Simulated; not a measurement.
# CH₃Al (triplet): SPW92, PBE, r2SCAN, B97M-V, PBE0, B3LYP over vertical spin and charge gaps and displaced geometries, cc-pVDZ, part 2 of 3

Gaussian basis; cc-pVDZ, all electrons in the functionals.

**15. r2SCAN, charge 1, quartet**

File in.yaml:

```yaml
crystal:
  periodic: [false, false, false]
  atoms:
    - {symbol: Al, position_ang: [0.000000, 0.000000, 0.574312]}
    - {symbol: C, position_ang: [0.000000, 0.000000, -1.315163]}
    - {symbol: H, position_ang: [0.000000, 1.382040, 1.347560]}
    - {symbol: H, position_ang: [0.000000, -1.382040, 1.347560]}
    - {symbol: H, position_ang: [0.000000, 0.000000, -2.397288]}
basis:
  gaussian: {orbitals: cc-pVDZ}
total_charge: 1
magnetization: {spin_polarized: true, initial_magnetization: 3}
hamiltonian: {xc: {name: r2SCAN}}
```

Command:

```sh
$ dft run in.yaml --threads 1 --pin off --events-out ev --progress --plain --max-ram 2393MiB
```

The log of the run (excerpt; [...] marks lines left out):

```text
Functional definition: r2SCAN
  name "r2SCAN"
  cite "Furness, Kaplan, Ning, Perdew & Sun, J. Phys. Chem. Lett. 11, 8208 (2020) doi:10.1021/acs.jpclett.0c02405"
  cite "Furness, Kaplan, Ning, Perdew & Sun, J. Phys. Chem. Lett. 11, 9248 (2020) doi:10.1021/acs.jpclett.0c03077"
  parent r2scan
[...]
607 factors; their error is unknown
[...]
mean field -7666.49694923 eV, -281.7385663459 hartree, gradient 1.1e-5 eV, S^2 3.782528; 3 other end points of the search recorded, 0 dependent functions left out
reference -7666.49696406 eV, -281.7385668910 hartree; 12, 9 occupied and 35, 38 virtual orbitals, 607 factors
Total energy: -7666.49696406 eV, -281.7385668910 hartree
```

Run time: 6 s. Hardware: 1 thread of Intel Xeon Platinum 8259CL at 2.50GHz, shared host.

From the report: ⟨S²⟩ of the determinant 3.783 (pure quartet: 3.75).

From charge 0, triplet: +251.4 kcal/mol.

**16. r2SCAN, displaced geometry v1**

File in.yaml:

```yaml
crystal:
  periodic: [false, false, false]
  atoms:
    - {symbol: Al, position_ang: [0.002794, 0.004133, 0.581175]}
    - {symbol: C, position_ang: [0.001961, -0.012009, -1.319453]}
    - {symbol: H, position_ang: [0.049925, 1.429341, 1.300657]}
    - {symbol: H, position_ang: [-0.052852, -1.397553, 1.330459]}
    - {symbol: H, position_ang: [-0.095236, 0.000666, -2.465878]}
basis:
  gaussian: {orbitals: cc-pVDZ}
magnetization: {spin_polarized: true, initial_magnetization: 2}
hamiltonian: {xc: {name: r2SCAN}}
```

Launched as before.

The log of the run (excerpt; [...] marks lines left out):

```text
Functional definition: r2SCAN
  name "r2SCAN"
  cite "Furness, Kaplan, Ning, Perdew & Sun, J. Phys. Chem. Lett. 11, 8208 (2020) doi:10.1021/acs.jpclett.0c02405"
  cite "Furness, Kaplan, Ning, Perdew & Sun, J. Phys. Chem. Lett. 11, 9248 (2020) doi:10.1021/acs.jpclett.0c03077"
  parent r2scan
[...]
607 factors; their error is unknown
[...]
mean field -7677.34534333 eV, -282.1372374759 hartree, gradient 4.3e-5 eV, S^2 2.014040; 0 other end points of the search recorded, 0 dependent functions left out
reference -7677.34535794 eV, -282.1372380129 hartree; 12, 10 occupied and 35, 37 virtual orbitals, 607 factors
Total energy: -7677.34535794 eV, -282.1372380129 hartree
```

It took 2.4 s on 1 thread of Intel Xeon Platinum 8259CL at 2.50GHz, shared host.

From the report: ⟨S²⟩ of the determinant 2.014 (pure triplet: 2.00).

From charge 0, triplet: +1.2 kcal/mol.

**17. r2SCAN, displaced geometry v2**

File in.yaml:

```yaml
crystal:
  periodic: [false, false, false]
  atoms:
    - {symbol: Al, position_ang: [0.051967, 0.002448, 0.572347]}
    - {symbol: C, position_ang: [-0.112907, 0.010822, -1.305535]}
    - {symbol: H, position_ang: [-0.036287, 1.360438, 1.349008]}
    - {symbol: H, position_ang: [0.046822, -1.458912, 1.367222]}
    - {symbol: H, position_ang: [-0.056237, -0.096005, -2.480509]}
basis:
  gaussian: {orbitals: cc-pVDZ}
magnetization: {spin_polarized: true, initial_magnetization: 2}
hamiltonian: {xc: {name: r2SCAN}}
```

Same command.

The log of the run (excerpt; [...] marks lines left out):

```text
Functional definition: r2SCAN
  name "r2SCAN"
  cite "Furness, Kaplan, Ning, Perdew & Sun, J. Phys. Chem. Lett. 11, 8208 (2020) doi:10.1021/acs.jpclett.0c02405"
  cite "Furness, Kaplan, Ning, Perdew & Sun, J. Phys. Chem. Lett. 11, 9248 (2020) doi:10.1021/acs.jpclett.0c03077"
  parent r2scan
[...]
607 factors; their error is unknown
[...]
mean field -7677.23384789 eV, -282.1331400941 hartree, gradient 8.2e-5 eV, S^2 2.014254; 0 other end points of the search recorded, 0 dependent functions left out
reference -7677.23386248 eV, -282.1331406300 hartree; 12, 10 occupied and 35, 37 virtual orbitals, 607 factors
Total energy: -7677.23386248 eV, -282.1331406300 hartree
```

Run time: 2.3 s. Hardware: 1 thread of Intel Xeon Platinum 8259CL at 2.50GHz, shared host.

From the report: ⟨S²⟩ of the determinant 2.014 (pure triplet: 2.00).

From charge 0, triplet: +3.8 kcal/mol.

**18. B97M-V, charge 0, triplet**

File in.yaml:

```yaml
crystal:
  periodic: [false, false, false]
  atoms:
    - {symbol: Al, position_ang: [0.000000, 0.000000, 0.574312]}
    - {symbol: C, position_ang: [0.000000, 0.000000, -1.315163]}
    - {symbol: H, position_ang: [0.000000, 1.382040, 1.347560]}
    - {symbol: H, position_ang: [0.000000, -1.382040, 1.347560]}
    - {symbol: H, position_ang: [0.000000, 0.000000, -2.397288]}
basis:
  gaussian: {orbitals: cc-pVDZ}
magnetization: {spin_polarized: true, initial_magnetization: 2}
hamiltonian: {xc: {name: B97M-V}}
```

Same command.

The log of the run (excerpt; [...] marks lines left out):

```text
Functional definition: B97M-V
  name "B97M-V"
  cite "Mardirossian & Head-Gordon, J. Chem. Phys. 142, 074111 (2015) doi:10.1063/1.4907719"
  cite "Becke, J. Chem. Phys. 107, 8554 (1997) doi:10.1063/1.475007"
  cite "Vydrov & Van Voorhis, J. Chem. Phys. 133, 244103 (2010) doi:10.1063/1.3521275"
  # Of w^i u^j: cxij and so on, Table III.
[...]
  gx(w, u) = cx00 + cx01*u + cx02*u^2 + (cx10 + cx11*u)*w
[...]
  gos(w, u) = cos00 + cos01*u + cos03*u^3 + cos10*w + cos32*w^3*u^2
[...]
      + integral(e_c_pw_mod_opposite_spin*gos(b97_w_opposite, b97_u_opposite)) + vv10(b, c)
607 factors; their error is unknown
[...]
mean field -7677.30296801 eV, -282.1356802116 hartree, gradient 1.7e-5 eV, S^2 2.010103; 0 other end points of the search recorded, 0 dependent functions left out
reference -7677.30302530 eV, -282.1356823169 hartree; 12, 10 occupied and 35, 37 virtual orbitals, 607 factors
Total energy: -7677.30302530 eV, -282.1356823169 hartree
```

Run time: 3.9 s. Hardware: 1 thread of Intel Xeon Platinum 8259CL at 2.50GHz, shared host.

From the report: ⟨S²⟩ of the determinant 2.010 (pure triplet: 2.00).

**19. B97M-V, charge 1, doublet**

in.yaml: that of step 18 with these lines changed.

```diff
@@ -10,3 +10,4 @@
   gaussian: {orbitals: cc-pVDZ}
-magnetization: {spin_polarized: true, initial_magnetization: 2}
+total_charge: 1
+magnetization: {spin_polarized: true, initial_magnetization: 1}
 hamiltonian: {xc: {name: B97M-V}}
```

Launched as before.

The log of the run (excerpt; [...] marks lines left out):

```text
Functional definition: B97M-V
  name "B97M-V"
  cite "Mardirossian & Head-Gordon, J. Chem. Phys. 142, 074111 (2015) doi:10.1063/1.4907719"
  cite "Becke, J. Chem. Phys. 107, 8554 (1997) doi:10.1063/1.475007"
  cite "Vydrov & Van Voorhis, J. Chem. Phys. 133, 244103 (2010) doi:10.1063/1.3521275"
  # Of w^i u^j: cxij and so on, Table III.
[...]
  gx(w, u) = cx00 + cx01*u + cx02*u^2 + (cx10 + cx11*u)*w
[...]
  gos(w, u) = cos00 + cos01*u + cos03*u^3 + cos10*w + cos32*w^3*u^2
[...]
      + integral(e_c_pw_mod_opposite_spin*gos(b97_w_opposite, b97_u_opposite)) + vv10(b, c)
607 factors; their error is unknown
[...]
mean field -7668.04883782 eV, -281.7955971995 hartree, gradient 1.6e-5 eV, S^2 0.833679; 7 other end points of the search recorded, 0 dependent functions left out
reference -7668.04889340 eV, -281.7955992423 hartree; 11, 10 occupied and 36, 37 virtual orbitals, 607 factors
Total energy: -7668.04889340 eV, -281.7955992423 hartree
```

Run time: 11 s. Hardware: 1 thread of Intel Xeon Platinum 8259CL at 2.50GHz, shared host.

From the report: ⟨S²⟩ of the determinant 0.834 (pure doublet: 0.75).

From charge 0, triplet: +213.4 kcal/mol.

**20. B97M-V, displaced geometry v2**

File in.yaml:

```yaml
crystal:
  periodic: [false, false, false]
  atoms:
    - {symbol: Al, position_ang: [0.051967, 0.002448, 0.572347]}
    - {symbol: C, position_ang: [-0.112907, 0.010822, -1.305535]}
    - {symbol: H, position_ang: [-0.036287, 1.360438, 1.349008]}
    - {symbol: H, position_ang: [0.046822, -1.458912, 1.367222]}
    - {symbol: H, position_ang: [-0.056237, -0.096005, -2.480509]}
basis:
  gaussian: {orbitals: cc-pVDZ}
magnetization: {spin_polarized: true, initial_magnetization: 2}
hamiltonian: {xc: {name: B97M-V}}
```

Same command.

The log of the run (excerpt; [...] marks lines left out):

```text
Functional definition: B97M-V
  name "B97M-V"
  cite "Mardirossian & Head-Gordon, J. Chem. Phys. 142, 074111 (2015) doi:10.1063/1.4907719"
  cite "Becke, J. Chem. Phys. 107, 8554 (1997) doi:10.1063/1.475007"
  cite "Vydrov & Van Voorhis, J. Chem. Phys. 133, 244103 (2010) doi:10.1063/1.3521275"
  # Of w^i u^j: cxij and so on, Table III.
[...]
  gx(w, u) = cx00 + cx01*u + cx02*u^2 + (cx10 + cx11*u)*w
[...]
  gos(w, u) = cos00 + cos01*u + cos03*u^3 + cos10*w + cos32*w^3*u^2
[...]
      + integral(e_c_pw_mod_opposite_spin*gos(b97_w_opposite, b97_u_opposite)) + vv10(b, c)
607 factors; their error is unknown
[...]
mean field -7677.11985354 eV, -282.1289508788 hartree, gradient 7.2e-5 eV, S^2 2.011561; 0 other end points of the search recorded, 0 dependent functions left out
reference -7677.11991080 eV, -282.1289529832 hartree; 12, 10 occupied and 35, 37 virtual orbitals, 607 factors
Total energy: -7677.11991080 eV, -282.1289529832 hartree
```

It took 5 s on 1 thread of Intel Xeon Platinum 8259CL at 2.50GHz, shared host.

From the report: ⟨S²⟩ of the determinant 2.012 (pure triplet: 2.00).

From charge 0, triplet: +4.2 kcal/mol.

**21. PBE0, charge 0, triplet**

File in.yaml:

```yaml
crystal:
  periodic: [false, false, false]
  atoms:
    - {symbol: Al, position_ang: [0.000000, 0.000000, 0.574312]}
    - {symbol: C, position_ang: [0.000000, 0.000000, -1.315163]}
    - {symbol: H, position_ang: [0.000000, 1.382040, 1.347560]}
    - {symbol: H, position_ang: [0.000000, -1.382040, 1.347560]}
    - {symbol: H, position_ang: [0.000000, 0.000000, -2.397288]}
basis:
  gaussian: {orbitals: cc-pVDZ}
magnetization: {spin_polarized: true, initial_magnetization: 2}
hamiltonian: {xc: {name: PBE0}}
output: {forces: true, orbitals: {seedname: orbitals}}
```

The command is unchanged.

The log of the run:

```text
Functional definition: PBE0
  name "PBE0"
  cite "Adamo & Barone, J. Chem. Phys. 110, 6158 (1999) doi:10.1063/1.478522"
  cite "Perdew, Burke & Ernzerhof, Phys. Rev. Lett. 77, 3865 (1996) doi:10.1103/PhysRevLett.77.3865"
  parent pbe
  parameter a = 0.25
  parameter kappa = 0.804
  parameter beta = 0.06672455060314922
  exchange = (1 - a)*pbe_x(kappa = kappa, mu = beta*pi^2/3) + a*exact_x
  correlation = pbe_c(beta = beta)
443 factors; integrals over basis functions are off by at most 9.2e-4 eV
mean field evaluation 1: about -7672.6858 eV, gradient 1.6e1 eV
mean field evaluation 2: about -7672.7359 eV, gradient 1.5e1 eV
mean field evaluation 4: about -7674.1854 eV, gradient 2.5e-1 eV
mean field evaluation 8: about -7674.2347 eV, gradient 2.0e-2 eV
mean field evaluation 16: about -7674.2347 eV, gradient 7.6e-5 eV
mean field -7674.23472200 eV, -282.0229242504 hartree, gradient 7.6e-5 eV, S^2 2.008646; 0 other end points of the search recorded, 0 dependent functions left out
the calculation of the forces begins
reference -7674.23475139 eV, -282.0229253303 hartree; 12, 10 occupied and 35, 37 virtual orbitals, 443 factors
Total energy: -7674.23475139 eV, -282.0229253303 hartree
Atom 0 at     0.000000     0.000000     0.574312 Å, force    -0.000000    -0.000000     0.180155 eV/Å
Atom 1 at     0.000000     0.000000    -1.315163 Å, force    -0.000000     0.000000     0.090600 eV/Å
Atom 2 at     0.000000     1.382040     1.347560 Å, force     0.000000     0.121460     0.060353 eV/Å
Atom 3 at     0.000000    -1.382040     1.347560 Å, force     0.000000    -0.121460     0.060353 eV/Å
Atom 4 at     0.000000     0.000000    -2.397288 Å, force     0.000000    -0.000000    -0.391462 eV/Å
Dipole moment:    -0.000000     0.000000    -0.138164 e Å
```

Run time: 1.8 s. Hardware: 1 thread of Intel Xeon Platinum 8259CL at 2.50GHz, shared host.

From the report: ⟨S²⟩ of the determinant 2.009 (pure triplet: 2.00).

**22. PBE0, charge 0, singlet**

in.yaml: that of step 21 with these lines changed.

```diff
@@ -10,3 +10,3 @@
   gaussian: {orbitals: cc-pVDZ}
-magnetization: {spin_polarized: true, initial_magnetization: 2}
+magnetization: {spin_polarized: true, initial_magnetization: 0}
 hamiltonian: {xc: {name: PBE0}}
```

The command is unchanged.

The log of the run:

```text
Functional definition: PBE0
  name "PBE0"
  cite "Adamo & Barone, J. Chem. Phys. 110, 6158 (1999) doi:10.1063/1.478522"
  cite "Perdew, Burke & Ernzerhof, Phys. Rev. Lett. 77, 3865 (1996) doi:10.1103/PhysRevLett.77.3865"
  parent pbe
  parameter a = 0.25
  parameter kappa = 0.804
  parameter beta = 0.06672455060314922
  exchange = (1 - a)*pbe_x(kappa = kappa, mu = beta*pi^2/3) + a*exact_x
  correlation = pbe_c(beta = beta)
443 factors; integrals over basis functions are off by at most 9.2e-4 eV
mean field evaluation 1: about -7671.4618 eV, gradient 1.6e1 eV
mean field evaluation 2: about -7669.1596 eV, gradient 2.3e1 eV
mean field evaluation 4: about -7673.0545 eV, gradient 5.1e-1 eV
mean field evaluation 8: about -7673.1068 eV, gradient 1.5e-2 eV
mean field evaluation 16: about -7673.1069 eV, gradient 1.2e-5 eV
mean field evaluation 32: about -7673.8395 eV, gradient 8.5e-6 eV
mean field -7673.83952762 eV, -282.0084011246 hartree, gradient 6.9e-7 eV, S^2 0.952116; 4 other end points of the search recorded, 0 dependent functions left out
the calculation of the forces begins
reference -7673.83955674 eV, -282.0084021948 hartree; 11, 11 occupied and 36, 36 virtual orbitals, 443 factors
Total energy: -7673.83955674 eV, -282.0084021948 hartree
Atom 0 at     0.000000     0.000000     0.574312 Å, force    -0.000000    -0.000000     0.021715 eV/Å
Atom 1 at     0.000000     0.000000    -1.315163 Å, force    -0.000000     0.000000     0.356832 eV/Å
Atom 2 at     0.000000     1.382040     1.347560 Å, force    -0.000000     0.136294     0.017905 eV/Å
Atom 3 at     0.000000    -1.382040     1.347560 Å, force     0.000000    -0.136294     0.017905 eV/Å
Atom 4 at     0.000000     0.000000    -2.397288 Å, force     0.000000    -0.000000    -0.414357 eV/Å
Dipole moment:    -0.000000    -0.000000    -0.153573 e Å
```

Wall time 5.5 s (1 thread of Intel Xeon Platinum 8259CL at 2.50GHz, shared host).

From the report: ⟨S²⟩ of the determinant 0.952 (pure singlet: 0.00). The determinant of PBE0 (⟨S²⟩ 0.95) is far from a pure spin state, so its energy mixes those of several spin states; that is harmless only where they are near-degenerate.

From charge 0, triplet: +9.1 kcal/mol.

**23. PBE0, charge 0, quintet**

in.yaml: that of step 22 with these lines changed.

```diff
@@ -10,3 +10,3 @@
   gaussian: {orbitals: cc-pVDZ}
-magnetization: {spin_polarized: true, initial_magnetization: 0}
+magnetization: {spin_polarized: true, initial_magnetization: 4}
 hamiltonian: {xc: {name: PBE0}}
```

Launched as before.

The log of the run:

```text
Functional definition: PBE0
  name "PBE0"
  cite "Adamo & Barone, J. Chem. Phys. 110, 6158 (1999) doi:10.1063/1.478522"
  cite "Perdew, Burke & Ernzerhof, Phys. Rev. Lett. 77, 3865 (1996) doi:10.1103/PhysRevLett.77.3865"
  parent pbe
  parameter a = 0.25
  parameter kappa = 0.804
  parameter beta = 0.06672455060314922
  exchange = (1 - a)*pbe_x(kappa = kappa, mu = beta*pi^2/3) + a*exact_x
  correlation = pbe_c(beta = beta)
443 factors; integrals over basis functions are off by at most 9.2e-4 eV
mean field evaluation 1: about -7666.8234 eV, gradient 1.6e1 eV
mean field evaluation 2: about -7661.2979 eV, gradient 2.7e1 eV
mean field evaluation 4: about -7668.5002 eV, gradient 2.1e0 eV
mean field evaluation 8: about -7668.6063 eV, gradient 9.1e-2 eV
mean field evaluation 16: about -7668.6064 eV, gradient 1.9e-5 eV
mean field -7668.60643437 eV, -281.8160884950 hartree, gradient 1.6e-5 eV, S^2 6.017405; 1 other end points of the search recorded, 0 dependent functions left out
the calculation of the forces begins
reference -7668.60646825 eV, -281.8160897399 hartree; 13, 9 occupied and 34, 38 virtual orbitals, 443 factors
Total energy: -7668.60646825 eV, -281.8160897399 hartree
Atom 0 at     0.000000     0.000000     0.574312 Å, force    -0.000000     0.000000    -1.358493 eV/Å
Atom 1 at     0.000000     0.000000    -1.315163 Å, force    -0.000000     0.000000    -0.795172 eV/Å
Atom 2 at     0.000000     1.382040     1.347560 Å, force     0.000000     0.659093     1.222407 eV/Å
Atom 3 at     0.000000    -1.382040     1.347560 Å, force     0.000000    -0.659093     1.222407 eV/Å
Atom 4 at     0.000000     0.000000    -2.397288 Å, force     0.000000    -0.000000    -0.291150 eV/Å
Dipole moment:    -0.000000     0.000000     0.165022 e Å
```

Wall time 2 s (1 thread of Intel Xeon Platinum 8259CL at 2.50GHz, shared host).

From the report: ⟨S²⟩ of the determinant 6.017 (pure quintet: 6.00).

From charge 0, triplet: +129.8 kcal/mol.

**24. PBE0, charge 1, doublet**

in.yaml: that of step 23 with these lines changed.

```diff
@@ -10,4 +10,5 @@
   gaussian: {orbitals: cc-pVDZ}
-magnetization: {spin_polarized: true, initial_magnetization: 4}
+total_charge: 1
+magnetization: {spin_polarized: true, initial_magnetization: 1}
 hamiltonian: {xc: {name: PBE0}}
-output: {forces: true, orbitals: {seedname: orbitals}}
+output: {orbitals: {seedname: orbitals}}
```

Same command.

The log of the run (excerpt; [...] marks lines left out):

```text
Functional definition: PBE0
  name "PBE0"
  cite "Adamo & Barone, J. Chem. Phys. 110, 6158 (1999) doi:10.1063/1.478522"
  cite "Perdew, Burke & Ernzerhof, Phys. Rev. Lett. 77, 3865 (1996) doi:10.1103/PhysRevLett.77.3865"
  parent pbe
[...]
443 factors; integrals over basis functions are off by at most 9.2e-4 eV
[...]
mean field -7664.84735331 eV, -281.6779448141 hartree, gradient 2.1e-5 eV, S^2 0.867942; 3 other end points of the search recorded, 0 dependent functions left out
reference -7664.84738162 eV, -281.6779458544 hartree; 11, 10 occupied and 36, 37 virtual orbitals, 443 factors
Total energy: -7664.84738162 eV, -281.6779458544 hartree
```

Wall time 2.2 s (1 thread of Intel Xeon Platinum 8259CL at 2.50GHz, shared host).

From the report: ⟨S²⟩ of the determinant 0.868 (pure doublet: 0.75).

From charge 0, triplet: +216.5 kcal/mol.

**25. PBE0, charge 1, quartet**

in.yaml: that of step 24 with these lines changed.

```diff
@@ -11,3 +11,3 @@
 total_charge: 1
-magnetization: {spin_polarized: true, initial_magnetization: 1}
+magnetization: {spin_polarized: true, initial_magnetization: 3}
 hamiltonian: {xc: {name: PBE0}}
```

Launched as before.

The log of the run (excerpt; [...] marks lines left out):

```text
Functional definition: PBE0
  name "PBE0"
  cite "Adamo & Barone, J. Chem. Phys. 110, 6158 (1999) doi:10.1063/1.478522"
  cite "Perdew, Burke & Ernzerhof, Phys. Rev. Lett. 77, 3865 (1996) doi:10.1103/PhysRevLett.77.3865"
  parent pbe
[...]
443 factors; integrals over basis functions are off by at most 9.2e-4 eV
[...]
mean field -7663.24359776 eV, -281.6190078847 hartree, gradient 2.6e-5 eV, S^2 3.776469; 1 other end points of the search recorded, 0 dependent functions left out
reference -7663.24362840 eV, -281.6190090106 hartree; 12, 9 occupied and 35, 38 virtual orbitals, 443 factors
Total energy: -7663.24362840 eV, -281.6190090106 hartree
```

Wall time 1.6 s (1 thread of Intel Xeon Platinum 8259CL at 2.50GHz, shared host).

From the report: ⟨S²⟩ of the determinant 3.776 (pure quartet: 3.75).

From charge 0, triplet: +253.5 kcal/mol.

**26. PBE0, displaced geometry v1**

File in.yaml:

```yaml
crystal:
  periodic: [false, false, false]
  atoms:
    - {symbol: Al, position_ang: [0.002794, 0.004133, 0.581175]}
    - {symbol: C, position_ang: [0.001961, -0.012009, -1.319453]}
    - {symbol: H, position_ang: [0.049925, 1.429341, 1.300657]}
    - {symbol: H, position_ang: [-0.052852, -1.397553, 1.330459]}
    - {symbol: H, position_ang: [-0.095236, 0.000666, -2.465878]}
basis:
  gaussian: {orbitals: cc-pVDZ}
magnetization: {spin_polarized: true, initial_magnetization: 2}
hamiltonian: {xc: {name: PBE0}}
output: {orbitals: {seedname: orbitals}}
```

Launched as before.

The log of the run (excerpt; [...] marks lines left out):

```text
Functional definition: PBE0
  name "PBE0"
  cite "Adamo & Barone, J. Chem. Phys. 110, 6158 (1999) doi:10.1063/1.478522"
  cite "Perdew, Burke & Ernzerhof, Phys. Rev. Lett. 77, 3865 (1996) doi:10.1103/PhysRevLett.77.3865"
  parent pbe
[...]
443 factors; integrals over basis functions are off by at most 1.1e-3 eV
[...]
mean field -7674.18021157 eV, -282.0209210291 hartree, gradient 7.4e-5 eV, S^2 2.009435; 0 other end points of the search recorded, 0 dependent functions left out
reference -7674.18024083 eV, -282.0209221045 hartree; 12, 10 occupied and 35, 37 virtual orbitals, 443 factors
Total energy: -7674.18024083 eV, -282.0209221045 hartree
```

It took 1.5 s on 1 thread of Intel Xeon Platinum 8259CL at 2.50GHz, shared host.

From the report: ⟨S²⟩ of the determinant 2.009 (pure triplet: 2.00).

From charge 0, triplet: +1.3 kcal/mol.

**27. PBE0, displaced geometry v2**

File in.yaml:

```yaml
crystal:
  periodic: [false, false, false]
  atoms:
    - {symbol: Al, position_ang: [0.051967, 0.002448, 0.572347]}
    - {symbol: C, position_ang: [-0.112907, 0.010822, -1.305535]}
    - {symbol: H, position_ang: [-0.036287, 1.360438, 1.349008]}
    - {symbol: H, position_ang: [0.046822, -1.458912, 1.367222]}
    - {symbol: H, position_ang: [-0.056237, -0.096005, -2.480509]}
basis:
  gaussian: {orbitals: cc-pVDZ}
magnetization: {spin_polarized: true, initial_magnetization: 2}
hamiltonian: {xc: {name: PBE0}}
output: {orbitals: {seedname: orbitals}}
```

The command is unchanged.

The log of the run (excerpt; [...] marks lines left out):

```text
Functional definition: PBE0
  name "PBE0"
  cite "Adamo & Barone, J. Chem. Phys. 110, 6158 (1999) doi:10.1063/1.478522"
  cite "Perdew, Burke & Ernzerhof, Phys. Rev. Lett. 77, 3865 (1996) doi:10.1103/PhysRevLett.77.3865"
  parent pbe
[...]
443 factors; integrals over basis functions are off by at most 1.3e-3 eV
[...]
mean field -7674.06713802 eV, -282.0167656527 hartree, gradient 1.2e-5 eV, S^2 2.009599; 0 other end points of the search recorded, 0 dependent functions left out
reference -7674.06716730 eV, -282.0167667288 hartree; 12, 10 occupied and 35, 37 virtual orbitals, 443 factors
Total energy: -7674.06716730 eV, -282.0167667288 hartree
```

Wall time 1.4 s (1 thread of Intel Xeon Platinum 8259CL at 2.50GHz, shared host).

From the report: ⟨S²⟩ of the determinant 2.010 (pure triplet: 2.00).

From charge 0, triplet: +3.9 kcal/mol.

(Continued in part 3 of 3.)
